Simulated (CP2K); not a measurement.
# C3H6O (SMILES C1COC1): HF/3-21G, part 2 of 2

CP2K 2026.2.

## 3. The triplet at the same level

Contents of calc.inp:

```
&GLOBAL
  PROJECT calc
  RUN_TYPE ENERGY
  PRINT_LEVEL MEDIUM
&END GLOBAL

&FORCE_EVAL
  METHOD QUICKSTEP
  &DFT
    BASIS_SET_FILE_NAME ./3_21g.basis
    POTENTIAL_FILE_NAME POTENTIAL
    MULTIPLICITY 3
    SPIN_POLARIZED T
    ! Quickstep
    &QS
      METHOD GAPW
      EPS_DEFAULT 1.0E-10
    &END QS
    ! plane-wave cutoff in Ry
    &MGRID
      CUTOFF 280
      REL_CUTOFF 50
      NGRIDS 4
    &END MGRID
    ! cluster boundary conditions
    &POISSON
      PERIODIC NONE
      POISSON_SOLVER MULTIPOLE
    &END POISSON
    &SCF
      SCF_GUESS ATOMIC
      EPS_SCF 1.0E-06
      MAX_SCF 50
      &OT
        MINIMIZER DIIS
        PRECONDITIONER FULL_ALL
      &END OT
      &OUTER_SCF
        EPS_SCF 1.0E-06
        MAX_SCF 8
      &END OUTER_SCF
    &END SCF
    &XC
      &XC_FUNCTIONAL NONE
      &END XC_FUNCTIONAL
      &HF
        FRACTION 1
        &SCREENING
          EPS_SCHWARZ 1.0E-10
        &END SCREENING
        &MEMORY
          MAX_MEMORY 1050
        &END MEMORY
      &END HF
    &END XC
    &PRINT
      &MOMENTS
        PERIODIC F
        REFERENCE COM
        MAX_MOMENT 1
      &END MOMENTS
      &MO_CUBES
        NLUMO 3
        NHOMO -1
        WRITE_CUBE F
      &END MO_CUBES
      &LOWDIN ON
      &END LOWDIN
      &HIRSHFELD OFF
      &END HIRSHFELD
    &END PRINT
  &END DFT
  &SUBSYS
    ! vacuum box
    &CELL
      ABC 9.6 9.6 9
      PERIODIC NONE
    &END CELL
    &COORD
      C     -0.599130     0.517750    -0.075190
      C     -0.419380    -0.997090     0.061270
      O      1.008280    -0.871970     0.109830
      C      0.930030     0.555770     0.001820
      H     -1.025190     0.851830    -1.020120
      H     -1.121860     1.003500     0.747450
      H     -0.819130    -1.441330     0.978800
      H     -0.745780    -1.595590    -0.795340
      H      1.348230     1.052830     0.883310
      H      1.443940     0.924300    -0.891830
    &END COORD
    &TOPOLOGY
      &CENTER_COORDINATES
      &END CENTER_COORDINATES
    &END TOPOLOGY
    &KIND C
      BASIS_SET 3-21G
      POTENTIAL ALL
      LEBEDEV_GRID 194
      RADIAL_GRID 100
    &END KIND
    &KIND O
      BASIS_SET 3-21G
      POTENTIAL ALL
      LEBEDEV_GRID 194
      RADIAL_GRID 100
    &END KIND
    &KIND H
      BASIS_SET 3-21G
      POTENTIAL ALL
      LEBEDEV_GRID 194
      RADIAL_GRID 100
    &END KIND
  &END SUBSYS
&END FORCE_EVAL
```

On the command line:

```sh
OMP_NUM_THREADS=1 cp2k.psmp -i calc.inp > calc.out 2>&1
```

The log of the run:

```text
CP2K| version string:                                       CP2K version 2026.2
 CP2K| Input file name                                                  calc.inp

 GLOBAL| Basis set file name                                       ./3_21g.basis
 GLOBAL| Potential file name                                           POTENTIAL
 GLOBAL| Coordinate file name                                      __STD_INPUT__
 GLOBAL| Method name                                                        CP2K
 GLOBAL| Project name                                                       calc
 GLOBAL| Run type                                                         ENERGY
 GLOBAL| FFT library                                                       FFTW3
 GLOBAL| Diagonalization library                                       ScaLAPACK
 GLOBAL| Global print level                                               MEDIUM
 GLOBAL| Total number of message passing processes                             1
 GLOBAL| Number of threads for this process                                    1
 GLOBAL| CPU model name                                                  UNKNOWN

 CELL| Volume [angstrom^3]:                                           829.440000
 CELL| Vector a [angstrom]:       9.600     0.000     0.000   |a| =     9.600000
 CELL| Vector b [angstrom]:       0.000     9.600     0.000   |b| =     9.600000
 CELL| Vector c [angstrom]:       0.000     0.000     9.000   |c| =     9.000000
 CELL| Angle (b,c), alpha [degree]:                                    90.000000
 CELL| Angle (a,c), beta  [degree]:                                    90.000000
 CELL| Angle (a,b), gamma [degree]:                                    90.000000
 CELL| Numerically orthorhombic:                                             YES
 CELL| Periodicity                                                          NONE

 GENERATE|  Preliminary Number of Bonds generated:                             0
 GENERATE|  Achieved consistency in connectivity generation.

 PW_GRID| Information for grid number                                          1
 PW_GRID| Cutoff [a.u.]                                                     34.5
 PW_GRID| spherical cutoff:                                                   NO
 PW_GRID|   Bounds   1              0      49                Points:          50
 PW_GRID|   Bounds   2              0      49                Points:          50
 PW_GRID|   Bounds   3              0      49                Points:          50
 PW_GRID| Volume element (a.u.^3)  0.4478E-01     Volume (a.u.^3)      5597.3386
 PW_GRID| Grid span                                                    HALFSPACE

 DFT| Spin unrestricted (spin-polarized) Kohn-Sham calculation               UKS
 DFT| Multiplicity                                                             3
 DFT| Number of spin states                                                    2
 DFT| Charge                                                                   0
 DFT| Self-interaction correction (SIC)                                       NO
 DFT| Cutoffs: density                                              1.000000E-10
 DFT|          gradient                                             1.000000E-10
 DFT|          tau                                                  1.000000E-10
 DFT|          cutoff_smoothing_range                               0.000000E+00
 DFT| XC density smoothing                                                  NONE
 DFT| XC derivatives                                                          PW

 FUNCTIONAL| NO EXCHANGE-CORRELATION FUNCTIONAL USED.

[... 232 lines left out ...]
  Decoupling Energy:                                               0.0006544072
[... 4 lines left out ...]
  Decoupling Energy:                                               0.0001850710
[... 3 lines left out ...]
  Decoupling Energy:                                               0.0001678431
[... 3 lines left out ...]
  Decoupling Energy:                                               0.0001843094
[... 3 lines left out ...]
  Decoupling Energy:                                               0.0001778708
[... 3 lines left out ...]
  Decoupling Energy:                                               0.0001828146
[... 3 lines left out ...]
  Decoupling Energy:                                               0.0001681379
[... 3 lines left out ...]
  Decoupling Energy:                                               0.0001484684
[... 3 lines left out ...]
  Decoupling Energy:                                               0.0001291094
[... 3 lines left out ...]
  Decoupling Energy:                                               0.0001275857
[... 3 lines left out ...]
  Decoupling Energy:                                               0.0001256224
[... 3 lines left out ...]
  Decoupling Energy:                                               0.0001119873
[... 3 lines left out ...]
  Decoupling Energy:                                               0.0000942211
[... 3 lines left out ...]
  Decoupling Energy:                                               0.0000844332
[... 3 lines left out ...]
  Decoupling Energy:                                               0.0000839635
[... 3 lines left out ...]
  Decoupling Energy:                                               0.0000738745
[... 3 lines left out ...]
  Decoupling Energy:                                               0.0000617806
[... 3 lines left out ...]
  Decoupling Energy:                                               0.0000508670
[... 3 lines left out ...]
  Decoupling Energy:                                               0.0000434698
[... 3 lines left out ...]
  Decoupling Energy:                                               0.0000362890
[... 3 lines left out ...]
  Decoupling Energy:                                               0.0000312973
[... 3 lines left out ...]
  Decoupling Energy:                                               0.0000278902
[... 3 lines left out ...]
  Decoupling Energy:                                               0.0000245368
[... 3 lines left out ...]
  Decoupling Energy:                                               0.0000214083
[... 3 lines left out ...]
  Decoupling Energy:                                               0.0000209664
[... 15 lines left out ...]
  Core Hamiltonian energy:                                    -24.34425006093928
[... 1 line left out ...]
  Exchange-correlation energy:                                  0.00000000000000
[... 5 lines left out ...]
  Total energy:                                              -190.56462418489107
[... 14 lines left out ...]
  Step     Update method      Time    Convergence         Total energy    Change
[... 3 lines left out ...]
  Decoupling Energy:                                               0.0000206754
[... 3 lines left out ...]
  Decoupling Energy:                                               0.0000204714
[... 3 lines left out ...]
  Decoupling Energy:                                               0.0000203996
[... 3 lines left out ...]
  Decoupling Energy:                                               0.0000204049
[... 3 lines left out ...]
  Decoupling Energy:                                               0.0000204146
[... 3 lines left out ...]
  Decoupling Energy:                                               0.0000204079
[... 2 lines left out ...]
  *** SCF run converged in    12 steps ***

  Electronic density on regular grids:        -24.0239242794        7.9760757206
  Core density on regular grids:                5.9999999992      -26.0000000008
  Hard and soft densities (Lebedev):          -35.2585709180      -27.2824999223
  Total Rho_soft + Rho1_hard - Rho1_soft      -31.9999952751
  Total charge density (r-space):             -25.9999952758
  Total Rho_soft + Rho0_soft (g-space):         0.0000046618

  Overlap energy of the core charge distribution:               0.00000501260689
  Self energy of the core charge distribution:               -168.71120383823850
  Core Hamiltonian energy:                                    -24.34455974032593
  Hartree energy:                                              59.85042312145067
  Exchange-correlation energy:                                  0.00000000000000
  Hartree-Fock Exchange energy:                               -25.81805407880337

  GAPW| Exc from hard and soft atomic rho1:                     0.00000000000000
  GAPW| local Eh = 1 center integrals:                        -31.54127481813991

  Total energy:                                              -190.56466434145017

  outer SCF iter =    2 RMS gradient =   0.94E-06 energy =       -190.5646643415
  outer SCF loop converged in   2 iterations or   62 steps

  Integrated spin density:                                          1.9999917793
  Integrated absolute spin density:                                 2.0829286783
  Ideal and single determinant S**2 :                    2.000000       2.013764

 !-----------------------------------------------------------------------------!
                     Mulliken Population Analysis

 #  Atom  Element  Kind  Atomic population (alpha,beta) Net charge  Spin moment
       1     C        1         3.235548     3.271842    -0.507389    -0.036294
       2     C        1         3.442128     2.942791    -0.384919     0.499337
       3     O        2         4.575136     3.593632    -0.168768     0.981504
[... 6 lines of this table left out ...]
      10     H        3         0.379816     0.367429     0.252755     0.012388
 # Total charge and spin       17.000000    15.000000    -0.000000     2.000000

 !-----------------------------------------------------------------------------!

 LOWDIN POPULATION ANALYSIS

 #  Atom  Element  Kind  Atomic population (alpha,beta) Net charge  Spin moment
       1     C        1         3.111045     3.111230    -0.222275    -0.000186
       2     C        1         3.291308     2.909235    -0.200543     0.382074
       3     O        2         4.575667     3.427693    -0.003360     1.147974
[... 6 lines of this table left out ...]
      10     H        3         0.453337     0.434200     0.112463     0.019137
 # Total charge and spin       17.000000    15.000000    -0.000000     2.000000

 ELECTRIC/MAGNETIC MOMENTS
  Reference Point [Bohr]              9.22650590      9.18555290      8.59205028
  Charges
    Electronic=    -32.00000000    Core=    32.00000000    Total=    -0.00000000
  Dipoles are based on the traditional operator.
  Dipole moment [Debye]
    X= -0.4354795E+00 Y=  0.3732586E+00 Z= -0.3603898E-01  Total=      0.5746853

  Eigenvalues of the occupied subspace spin            1
 ---------------------------------------------
     -20.60366964    -11.19951832    -11.19942224    -11.15603461
      -1.55361193     -1.04120635     -0.96577768     -0.78651189
      -0.77794701     -0.73624644     -0.67651039     -0.59714223
      -0.56269880     -0.52709262     -0.46524494     -0.45923065
      -0.07233528
 Fermi Energy [eV] :   -1.968343

  Eigenvalues of the occupied subspace spin            2
 ---------------------------------------------
     -20.54919879    -11.19234019    -11.19218438    -11.15643735
      -1.38680937     -0.99918332     -0.92417393     -0.74781336
      -0.67961069     -0.65396831     -0.60987168     -0.53622061
      -0.49115484     -0.48287320     -0.44907936
 Fermi Energy [eV] :  -12.220071

  Using OT eigensolver for additional unoccupied orbitals spin            1
  Lowest Eigenvalues of the unoccupied subspace spin            1
 -----------------------------------------------------
 OT| Eigensolver reached convergence in 181 iterations
       0.26961100      0.27703106      0.31620139

  Using OT eigensolver for additional unoccupied orbitals spin            2
  Lowest Eigenvalues of the unoccupied subspace spin            2
 -----------------------------------------------------
 OT| Eigensolver reached convergence in 211 iterations
       0.06651279      0.27632064      0.30157237

 HOMO - LUMO gap [eV] :    9.304832
 HOMO - LUMO gap [eV] :   14.029976

 ENERGY| Total FORCE_EVAL ( QS ) energy [hartree]           -190.564664341450168

 MEMORY| Estimated peak process memory [MiB]                                 499

 -------------------------------------------------------------------------------
 ----                             MULTIGRID INFO                            ----
 -------------------------------------------------------------------------------
 count for grid        1:           1716          cutoff [a.u.]          140.00
 count for grid        2:            394          cutoff [a.u.]           46.67
 count for grid        3:            146          cutoff [a.u.]           15.56
 count for grid        4:             12          cutoff [a.u.]            5.19
 total gridlevel count  :           2268

 -------------------------------------------------------------------------------
 -                                                                             -
 -                                T I M I N G                                  -
 -                                                                             -
 -------------------------------------------------------------------------------
 SUBROUTINE                       CALLS  ASD         SELF TIME        TOTAL TIME
                                MAXIMUM       AVERAGE  MAXIMUM  AVERAGE  MAXIMUM
 CP2K                                 1  1.0    0.012    0.012   24.411   24.411
 qs_energies                          1  2.0    0.000    0.000   24.148   24.148
 scf_env_do_scf                       1  3.0    0.000    0.000   22.219   22.219
 scf_env_do_scf_inner_loop           62  4.0    0.005    0.005   21.341   21.341
 fft_wrap_pw1pw2                   1251  9.3    0.017    0.017   14.288   14.288
 fft_wrap_pw1pw2_140                501 10.1    0.103    0.103   13.060   13.060
 qs_ks_update_qs_env                 64  5.0    0.000    0.000   13.034   13.034
 rebuild_ks_matrix                   62  6.0    0.000    0.000   13.028   13.028
 qs_ks_build_kohn_sham_matrix        62  7.0    0.009    0.009   13.028   13.028
 qs_rho_update_rho_low               63  5.0    0.001    0.001    8.357    8.357
 calculate_rho_elec                 126  6.0    0.381    0.381    8.318    8.318
 fft3d_s                           1252 11.3    8.209    8.209    8.219    8.219
 density_rs2pw                      126  7.0    0.006    0.006    7.204    7.204
 sum_up_and_integrate                62  8.0    0.001    0.001    5.668    5.668
 integrate_v_rspace                 124  9.0    0.005    0.005    5.668    5.668
 -------------------------------------------------------------------------------

 -------------------------------------------------------------------------------
```

Wall time 25 s (1 thread of Arm Neoverse V1, shared host); peak memory 0.49 GiB.

## 4. What came out

This closing draws on all 2 parts.

At HF/3-21G:

```
                                        quantity          value
                           singlet: total energy  -190.83617 Eh
                          singlet: dipole moment         2.56 D
                            singlet: HOMO energy      -10.81 eV
                            singlet: LUMO energy        7.04 eV
                          singlet: HOMO–LUMO gap       17.85 eV
                           triplet: total energy  -190.56466 Eh
                          triplet: dipole moment         0.57 D
     triplet: HOMO energy (highest over α and β)       -1.97 eV
      triplet: LUMO energy (lowest over α and β)        1.81 eV
                                   triplet: ⟨S²⟩          2.014
vertical energy of the triplet above the singlet       7.388 eV
```

At this shape the triplet lies 7.39 eV (170 kcal/mol) above the singlet. At HF/3-21G: Experiment gives 1.94 D for the dipole moment (NIST CCCBDB), so the computed value is 0.62 D (32 %) too high.
